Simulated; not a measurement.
According to LDA in a plane-wave PAW code, SbSI in the orthorhombic phase (Pnma; Sb on 4c, S on 4c, I on 4c) relaxes to a = 8.293 Å, b = 4.014 Å, c = 9.937 Å. S has 3 nearest neighbours from 2.49 Å (trigonal pyramidal); I has 2 nearest neighbours from 3.09 Å (bent). Its formation energy from the elements is -0.35 eV/atom, with no fitted shifts.

It is gapped at this level: 1.41 eV (indirect). HSE06 on the same cell gives 2.14 eV. The electron mass is 0.17, 0.25, 0.85 mₑ (principal values). The hole mass is 0.24, 0.48, 4.6 mₑ (principal values).

An equation-of-state fit gives a bulk modulus of 23.7 GPa. The elastic constants imply a Debye temperature near 175 K. Bader charges are Sb +1.08, S -0.73, I -0.35 e.

Measured, for comparison: gap (eV) 1.88 [indirect; temperature not stated; as given in Keith T. Butler, Jarvist M. Frost, Aron Walsh, Energy & Environmental Science (2014), arXiv:1412.6929] against 1.41 (no spin–orbit coupling); HSE06 2.14. The calculation is for a static lattice.

The workflow started from a Materials Project entry (that database holds measured and hypothetical structures alike); the Crystallography Open Database files this formula in space group No. 62, but the cells were not matched. Whether it is the stable phase at ambient conditions was not checked. The cell was relaxed with LDA under the symmetry of its start; whether a distortion lowers the energy is not shown. A crystal of weakly bound chains computed without a dispersion correction: the cell and the soft elastic constants depend strongly on that. The references are the lowest solids computed at this level, not always the standard phases. Scalar-relativistic: spin–orbit coupling is off unless named, which matters more the heavier the elements.

Potentials: the later of the program's two PAW sets.
